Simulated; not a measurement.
In the unnamed program at the PBE level (PAW), SnO2 in the rutile structure (P4_2/mnm) relaxes to a = 4.828 Å, c = 3.238 Å. Sn has 6 nearest neighbours from 2.09 Å (octahedral); O has 3 nearest neighbours from 2.09 Å (trigonal planar). Against the elements it lies at -154 kJ/mol of atoms, with no fitted shifts.

It is gapped at this level: 0.68 eV (direct). The valence maximum lies at Γ and the conduction minimum at Γ. The electron mass is 0.16, 0.17, 0.17 mₑ (principal values).

The bulk modulus is 165 GPa.

Measured, for comparison: a (Å) 4.737 [room temperature; as given in Zenji Hiroi, Progress in Solid State Chemistry (2015), arXiv:1503.02262] against 4.828; c (Å) 3.186 [room temperature; as given in Zenji Hiroi, Progress in Solid State Chemistry (2015), arXiv:1503.02262] against 3.238. The calculation is for a static lattice.

The PBE relaxation kept the symmetry of its start. Point labels and valley counts follow the cell and symmetry of the run, lower than the named group. The references are the lowest solids computed at this level, not always the standard phases (solids in place of the gases). Scalar-relativistic: spin–orbit coupling is off unless named, which matters more the heavier the elements.

Potentials: the later of the program's two PAW sets.
